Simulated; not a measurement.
# B₂H₂ (singlet): wave-function methods side by side at distance B1–B2 = 3.317 Å, 6-31G, part 2 of 2

Gaussian basis; 6-31G, core rule «outside noble gas», up to 2 orbitals frozen. Earlier steps stand in the parts before.

## (11) CASSCF and MRCISD+Q, 2 electrons in 2 orbitals

Contents of in.yaml:

```yaml
crystal:
  periodic: [false, false, false]
  atoms:
    - {symbol: B, position_ang: [0.000000, 0.000000, 1.463882]}
    - {symbol: B, position_ang: [0.000000, 0.000000, -1.853118]}
    - {symbol: H, position_ang: [0.000000, 1.023985, 2.087438]}
    - {symbol: H, position_ang: [0.000000, -1.023985, 2.087438]}
basis:
  gaussian: {orbitals: 6-31G}
correlation: {method: fic_mrcisd_q, electrons: outside_noble_gas, active_space: {window: {electrons: 2, orbitals: 2}}}
```

The run is started by

```
$ dft run in.yaml --threads 1 --pin off --events-out ev --progress --plain --max-ram 4096MiB --backend cpu
```

The log of the run (excerpt; [...] marks lines left out):

```text
Functional definition: HF
  name "HF"
  cite "Fock, Z. Phys. 61, 126 (1930) doi:10.1007/BF01340294"
  parent pbe
[...]
316 factors; integrals over basis functions are off by at most 2.7e-4 eV
[...]
mean field -1366.07196577 eV, -50.2022187852 hartree, gradient 6.1e-6 eV, S^2 0.000000; 0 other end points of the search recorded, 0 dependent functions left out; unrestricted orbitals would lower it
reference -1366.07196577 eV, -50.2022187852 hartree; 6, 6 occupied and 16, 16 virtual orbitals, 316 factors
state -1367.90534639 eV, -50.2695942803 hartree
contracted CI cycle   1: correlation 0.00000000 eV, 0.0000000000 hartree, residual 1.00e1 eV
contracted CI cycle   2: correlation -2.42504293 eV, -0.0891186840 hartree, residual 1.89e0 eV
contracted CI cycle   3: correlation -2.53430261 eV, -0.0931339031 hartree, residual 5.50e-1 eV
contracted CI cycle   4: correlation -2.54139004 eV, -0.0933943612 hartree, residual 1.43e-1 eV
[...]
contracted CI cycle   8: correlation -3.49708906 eV, -0.1285156526 hartree, residual 9.72e-3 eV
contracted CI cycle   9: correlation -3.49709285 eV, -0.1285157920 hartree, residual 5.78e-3 eV
contracted CI cycle  10: correlation -3.49709415 eV, -0.1285158396 hartree, residual 3.17e-3 eV
contracted CI cycle  11: correlation -3.49709450 eV, -0.1285158523 hartree, residual 1.71e-3 eV
contracted CI cycle  12: correlation -3.49709459 eV, -0.1285158558 hartree, residual 9.07e-4 eV
state -1366.59761870 eV, -50.2215361742 hartree; corrected -1370.82444305 eV, -50.3768691038 hartree
state -1366.59761870 eV, -50.2215361742 hartree; corrected -1370.82444305 eV, -50.3768691038 hartree
the orbitals are reached from a further start. From the first start the search ends at -1367.90534268 eV, -50.2695941438 hartree
WARN: the results are in doubt because another end's mean lies 1.308 eV lower, and its corrected mean 0.155 eV higher
Total energy: -1370.82444305 eV, -50.3768691038 hartree
In doubt: another end's mean lies 1.308 eV lower, and its corrected mean 0.155 eV higher
```

Wall time 0.48 s (1 thread of AMD EPYC 7R13, shared host).

From the report: 2 determinants; active occupations 1.93, 0.07. Mind the lines of doubt at the end of the log.

## (12) CASSCF and NEVPT2, 2 electrons in 2 orbitals

Changes to in.yaml since step 11:

```diff
@@ -9,2 +9,2 @@
   gaussian: {orbitals: 6-31G}
-correlation: {method: fic_mrcisd_q, electrons: outside_noble_gas, active_space: {window: {electrons: 2, orbitals: 2}}}
+correlation: {method: sc_nevpt2, electrons: outside_noble_gas, active_space: {window: {electrons: 2, orbitals: 2}}}
```

Launched as before.

The log of the run (excerpt; [...] marks lines left out):

```text
Functional definition: HF
  name "HF"
  cite "Fock, Z. Phys. 61, 126 (1930) doi:10.1007/BF01340294"
  parent pbe
[...]
316 factors; integrals over basis functions are off by at most 2.7e-4 eV
[...]
mean field -1366.07196577 eV, -50.2022187852 hartree, gradient 6.1e-6 eV, S^2 0.000000; 0 other end points of the search recorded, 0 dependent functions left out; unrestricted orbitals would lower it
reference -1366.07196577 eV, -50.2022187852 hartree; 6, 6 occupied and 16, 16 virtual orbitals, 316 factors
state -1367.90534639 eV, -50.2695942803 hartree
state -1367.90534639 eV, -50.2695942803 hartree; corrected -1369.66607186 eV, -50.3342997480 hartree
state -1366.59761870 eV, -50.2215361742 hartree
state -1366.59761870 eV, -50.2215361742 hartree; corrected -1369.06104592 eV, -50.3120654545 hartree
state -1367.90534639 eV, -50.2695942803 hartree; corrected -1369.66607186 eV, -50.3342997480 hartree
Total energy: -1369.66607186 eV, -50.3342997480 hartree
```

It took 0.21 s on 1 thread of AMD EPYC 7R13, shared host.

From the report: 4 determinants; active occupations 1.58, 0.42.

## (13) CASSCF and MRCISD+Q, 8 electrons in 10 orbitals

Changes to in.yaml since step 12:

```diff
@@ -9,2 +9,2 @@
   gaussian: {orbitals: 6-31G}
-correlation: {method: sc_nevpt2, electrons: outside_noble_gas, active_space: {window: {electrons: 2, orbitals: 2}}}
+correlation: {method: fic_mrcisd_q, electrons: outside_noble_gas, active_space: {window: {electrons: 8, orbitals: 10}, shells: [{species: B, l: s, shell: 2}, {species: B, l: p, shell: 2}, {species: H, l: s, shell: 1}]}}
```

The run is started by

```
$ dft run in.yaml --threads 2 --pin off --events-out ev --progress --plain --max-ram 24576MiB --backend cuda --devices 0, --max-vram 18GiB
```

The log of the run (excerpt; [...] marks lines left out):

```text
Functional definition: HF
  name "HF"
  cite "Fock, Z. Phys. 61, 126 (1930) doi:10.1007/BF01340294"
  parent pbe
[...]
497 factors; integrals over basis functions are off by at most 1.4e-7 eV
[...]
mean field -1366.07193921 eV, -50.2022178091 hartree, gradient 6.1e-6 eV, S^2 0.000000; 0 other end points of the search recorded, 0 dependent functions left out; unrestricted orbitals would lower it
reference -1366.07193921 eV, -50.2022178091 hartree; 6, 6 occupied and 16, 16 virtual orbitals, 497 factors
state -1369.87546642 eV, -50.3419948560 hartree
contracted CI cycle   1: correlation 0.00000000 eV, 0.0000000000 hartree, residual 5.80e0 eV
contracted CI cycle   2: correlation -0.70337346 eV, -0.0258484979 hartree, residual 1.48e0 eV
contracted CI cycle   3: correlation -0.74499371 eV, -0.0273780138 hartree, residual 2.78e-1 eV
contracted CI cycle   4: correlation -0.74655059 eV, -0.0274352281 hartree, residual 6.87e-2 eV
contracted CI cycle   5: correlation -0.74663192 eV, -0.0274382171 hartree, residual 1.55e-2 eV
contracted CI cycle   6: correlation -0.74663630 eV, -0.0274383781 hartree, residual 3.81e-3 eV
contracted CI cycle   7: correlation -0.74663655 eV, -0.0274383872 hartree, residual 8.68e-4 eV
state -1369.87546642 eV, -50.3419948560 hartree; corrected -1370.63542882 eV, -50.3699229592 hartree
Total energy: -1370.63542882 eV, -50.3699229592 hartree
Checks for a lower state left out: starts, orbital_swaps
```

Wall time 9.5 s (1 × H100 (card shared with other runs) with 2 threads of AMD EPYC 7R13, shared host); peak host memory 0.83 GiB.

From the report: 11,148 determinants; active occupations 1.98, 1.98, 1.89, 1.60, 0.40, 0.06, 0.06, 0.02, 0.02, 0.01.

## (14) CASSCF and NEVPT2, 8 electrons in 10 orbitals

Contents of in.yaml:

```yaml
crystal:
  periodic: [false, false, false]
  atoms:
    - {symbol: B, position_ang: [0.000000, 0.000000, 1.463882]}
    - {symbol: B, position_ang: [0.000000, 0.000000, -1.853118]}
    - {symbol: H, position_ang: [0.000000, 1.023985, 2.087438]}
    - {symbol: H, position_ang: [0.000000, -1.023985, 2.087438]}
basis:
  gaussian: {orbitals: 6-31G}
correlation: {method: sc_nevpt2, electrons: outside_noble_gas, active_space: {window: {electrons: 8, orbitals: 10}, shells: [{species: B, l: s, shell: 2}, {species: B, l: p, shell: 2}, {species: H, l: s, shell: 1}]}}
```

Same command.

The log of the run:

```text
Functional definition: HF
  name "HF"
  cite "Fock, Z. Phys. 61, 126 (1930) doi:10.1007/BF01340294"
  parent pbe
  exchange = exact_x
  correlation = 0
497 factors; integrals over basis functions are off by at most 1.4e-7 eV
mean field evaluation 1: about -1363.4718 eV, gradient 1.5e1 eV
mean field evaluation 2: about -1363.4690 eV, gradient 1.5e1 eV
mean field evaluation 4: about -1366.0116 eV, gradient 2.8e0 eV
mean field evaluation 8: about -1366.0719 eV, gradient 5.4e-5 eV
mean field -1366.07193921 eV, -50.2022178091 hartree, gradient 6.1e-6 eV, S^2 0.000000; 0 other end points of the search recorded, 0 dependent functions left out; unrestricted orbitals would lower it
reference -1366.07193921 eV, -50.2022178091 hartree; 6, 6 occupied and 16, 16 virtual orbitals, 497 factors
state -1369.87546642 eV, -50.3419948560 hartree
state -1369.87546642 eV, -50.3419948560 hartree; corrected -1370.38165069 eV, -50.3605967848 hartree
Total energy: -1370.38165069 eV, -50.3605967848 hartree
Checks for a lower state left out: starts, orbital_swaps
```

Run time: 5.5 s. Hardware: 1 × H100 (card shared with other runs) with 2 threads of AMD EPYC 7R13, shared host; peak host memory 0.75 GiB.

From the report: 11,148 determinants; active occupations 1.98, 1.98, 1.89, 1.60, 0.40, 0.06, 0.06, 0.02, 0.02, 0.01.

## (15) Full CI

Changes to in.yaml since step 14:

```diff
@@ -9,2 +9,2 @@
   gaussian: {orbitals: 6-31G}
-correlation: {method: sc_nevpt2, electrons: outside_noble_gas, active_space: {window: {electrons: 8, orbitals: 10}, shells: [{species: B, l: s, shell: 2}, {species: B, l: p, shell: 2}, {species: H, l: s, shell: 1}]}}
+correlation: {method: fci, electrons: outside_noble_gas}
```

Launched as before.

The log of the run (excerpt; [...] marks lines left out):

```text
Functional definition: HF
  name "HF"
  cite "Fock, Z. Phys. 61, 126 (1930) doi:10.1007/BF01340294"
  parent pbe
[...]
497 factors; integrals over basis functions are off by at most 1.4e-7 eV
[...]
mean field -1366.07193921 eV, -50.2022178091 hartree, gradient 6.1e-6 eV, S^2 0.000000; 0 other end points of the search recorded, 0 dependent functions left out; unrestricted orbitals would lower it
[...]
unrestricted determinant -1367.60192018 eV, -50.2584435727 hartree, S^2 0.8920
2 core orbitals not correlated: weight in the atoms' cores, before any rotation towards them, 1.000 or more for the frozen orbitals, at most 0.000 for the correlated occupied ones
reference -1366.07193921 eV, -50.2022178091 hartree; 4, 4 occupied and 16, 16 virtual orbitals, 497 factors
state -1370.64062432 eV, -50.3701138900 hartree
Total energy: -1370.64062432 eV, -50.3701138900 hartree
```

It took 29 s on 1 × H100 (card shared with other runs) with 2 threads of AMD EPYC 7R13, shared host; peak host memory 0.75 GiB.

From the report: 5,884,777 determinants, symmetry A1.

## (16) How many determinants matter

Natural occupations of the FCI state about the gap (report; correlated orbitals 1 to 10): 1.970, 1.968, 1.883, 1.614, 0.374, 0.055, 0.054, 0.021, 0.020, 0.014. The count of effectively unpaired electrons, Σ n²(2 − n)², is 0.84; a single determinant of this spin has 0.

## (17) All levels against the top one

The yardstick is full CI for this spin, exact in this basis with these frozen cores. Rows without a time come out of other runs: HF, MP2 and CCSD of CCSD(T), CCSDT of CCSDT(Q), CASSCF and MRCISD of the multireference runs. The times of RCCSD(T), UCCSD(T) include forces.

Differences are taken before rounding.

```
          method  energy from the lowest RHF (meV)  from FCI (meV)         time
             RHF                               0.0         +4568.7             
             UHF                           -1530.0         +3038.7             
            RMP2                           -2874.9         +1693.7             
            UMP2                           -3272.7         +1295.9             
            CISD                           -3896.7          +672.0       0.33 s
           RCCSD                           -4381.7          +187.0             
           UCCSD                           -4382.4          +186.2             
        RCCSD(T)                           -4539.3           +29.4       0.33 s
        UCCSD(T)                           -4475.6           +93.0        2.1 s
         BCCD(T)                           -4534.8           +33.9        0.3 s
          RCCSDT                           -4561.2            +7.5             
          UCCSDT                           -4561.2            +7.5             
       RCCSDT(Q)                           -4568.2            +0.5       0.72 s
       UCCSDT(Q)                           -4571.8            -3.1        4.4 s
         RCCSDTQ                           -4568.4            +0.3         11 s
         UCCSDTQ                           -4568.0            +0.7   44 s (GPU)
     CASSCF pair                           -1833.4         +2735.3             
     NEVPT2 pair                           -3594.1          +974.6       0.21 s
  CASSCF valence                           -3803.5          +765.2             
  NEVPT2 valence                           -4309.7          +259.0  5.5 s (GPU)
  MRCISD valence                           -4550.1           +18.5             
MRCISD+Q valence                           -4563.5            +5.2  9.5 s (GPU)
             FCI                           -4568.7               0   29 s (GPU)
```

Some runs used a GPU and others CPU threads alone; cost is compared among the CPU runs only.

Among the levels timed on like hardware, those that no quicker one beats, quickest first: NEVPT2 pair (0.21 s, +974.6 meV); BCCD(T) (0.3 s, +33.9 meV); RCCSD(T) (0.33 s, +29.4 meV); RCCSDT(Q) (0.72 s, +0.5 meV); RCCSDTQ (11 s, +0.3 meV).

Not comparable, so not listed: CASSCF and MRCISD+Q, 2 electrons in 2 orbitals (they don't share determinant, frozen orbitals or solution with the rows shown, or repeat one).

The program flags RCCSD(T), BCCD(T), RCCSDT(Q), UCCSDT(Q), RCCSDTQ, UCCSDTQ as in doubt (see the logs), so those rows may rest on another solution; read them beside their warnings.

## (18) Results

What follows sums up all 2 parts.

```
                         quantity                                                                                                        value
         FCI below the RHF energy                                                                                                   -4.5687 eV
                    RMP2 from FCI                                                                                                  +1693.7 meV
                    UMP2 from FCI                                                                                                  +1295.9 meV
                   RCCSD from FCI                                                                                                   +187.0 meV
                RCCSD(T) from FCI                                                                                                    +29.4 meV
                UCCSD(T) from FCI                                                                                                    +93.0 meV
               RCCSDT(Q) from FCI                                                                                                     +0.5 meV
               UCCSDT(Q) from FCI                                                                                                     -3.1 meV
             NEVPT2 pair from FCI                                                                                                   +974.6 meV
          NEVPT2 valence from FCI                                                                                                   +259.0 meV
        MRCISD+Q valence from FCI                                                                                                     +5.2 meV
levels within 1 kcal/mol (43 meV)  RCCSD(T), BCCD(T), RCCSDT, UCCSDT, RCCSDT(Q), UCCSDT(Q), RCCSDTQ, UCCSDTQ, MRCISD valence, MRCISD+Q valence
                    T1 diagnostic                                                                                                        0.030
   effectively unpaired electrons                                                                                                         0.84
```

What this shows: RCCSD(T) misses by +29.4 meV, 0.6 % of the correlation energy. CCSD(T) misses by +29.4 meV on the restricted determinant and by +93.0 meV on the unrestricted one; the two need not hold the same state or core. The occupations show strong static correlation (0.8 unpaired electrons where one determinant has 0). Coupled cluster on one determinant still stays close here. Of the multireference levels listed MRCISD+Q valence comes nearest in total energy (+5.2 meV), which doesn't show that its space is the better one. These misses are within one basis, not against nature.

RCCSDTQ reaches 0.3 meV from the reference in 11 s; the quickest level in the cost chart, NEVPT2 pair, takes 0.21 s and misses by 974.6 meV.
